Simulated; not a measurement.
## TiRh, first-principles data

TiRh:
```xyz
2
Lattice="2.9487 0.0000 0.0000 0.0000 2.9487 0.0000 0.0000 0.0000 3.3846" Properties=species:S:1:pos:R:3 pbc="T T T"
Rh     0.0000     0.0000     0.0000
Ti     1.4744     1.4744     1.6923
```

Space group P4/mmm (No. 123), L1₀ or tetragonal B2; conventional cell a = 2.949 Å, b = 2.949 Å, c = 3.385 Å, α = 90.00°, β = 90.00°, γ = 90.00°.

Method: r²SCAN (plane waves, PAW). The cell and atoms are relaxed at this level. Other levels are named where they apply.

**Cell and energy**

```yaml
volume_per_atom: 14.71 Å³
density: 8.51 g/cm³
Formation energy from the elements (no fitted shifts): -0.79 eV/atom
```

**Electronic structure**

```yaml
electronic_character: metallic (no gap)
Density of states at the Fermi level: 1.3 states/eV per atom (mean over ±0.08 eV)
Gap with spin–orbit coupling: none (metallic)
```

**Mechanics**

```yaml
Bulk modulus (Birch–Murnaghan fit): 205 GPa
Pressure derivative B′: 4.4
```

**Charges**

```yaml
bader_charges: Rh -1.43, Ti +1.43 e
```

Measured values beside these (the calculation is for a static lattice, so differences also hold thermal and zero-point effects unless the basis says static lattice):

```tsv
quantity	measured	r²SCAN	basis and source
ΔH_f (eV/atom)	-0.77	-0.79	room temperature; 298 K; as given in Amanda Wang, Ryan Kingsbury, Matthew McDermott et al., Scientific Reports (2021), doi:10.1038/s41598-021-94550-5
```

The workflow started from an entry of the Crystallography Open Database (COD). Whether it is the stable phase at ambient conditions was not checked. The r²SCAN relaxation kept the symmetry of its start; whether a distortion lowers the energy is not shown. The run is not spin-polarised. Axis ratios of metals converge slowly with the k-mesh, so a and c are less sure than the volume. The references are the lowest solids computed at this level, not always the standard phases. Spin–orbit coupling is left out wherever it is not named.

Potentials: the later of the program's two PAW sets.
